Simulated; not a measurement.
PtSe₂ (CdI2 type): measured values beside static-lattice DFT from the program (plane waves, PAW), each functional on its own relaxed cell.

Basis and source of the measured values:
- a, c: temperature not stated; as given in Torbjörn Björkman, The Journal of Chemical Physics (2014), arXiv:1406.2436
- gap: semimetal, ARPES; temperature not stated; as given in Two-dimensional noble-metal chalcogenides and phosphochalcogenides, Angew. Chem. Int. Ed. (2020), anie201914886, PMC7463173

```csv
quantity,measured,PBE,r²SCAN
a (Å),3.727,3.752,3.717
c (Å),5.074,6.478,5.827
gap (eV),0.00,0.81,0.55
```

Both functionals were run without a dispersion correction and leave the layers too far apart, so c is much too long. The computed gaps belong to these stretched cells: PtSe₂ is a semimetal in bulk but a semiconductor as a single layer, and weaker coupling between layers opens the gap. They don't show what either functional gives at the measured cell.

Where the basis is not the static lattice, differences also hold thermal and zero-point effects, which the calculations leave out.

Relaxed far from the usual cell of the phase: PtSe2, CdI2 type with PBE. Weakly bound layers, chains or molecules computed without a dispersion correction, so cells and soft constants are ill determined: PtSe2, CdI2 type with PBE; PtSe2, CdI2 type with r²SCAN. All cells were relaxed under the symmetry of their starts (and spin orders); stability against distortions was not tested throughout. Rows with no word on spin ran without spin polarisation. Spin–orbit coupling is left out wherever it is not named.

Potentials: the earlier of the program's two PAW sets. The files were generated under PBE; for other functionals the program regenerates the frozen cores, and for LDA and PBEsol the local potential too.

The program is a plane-wave DFT code.
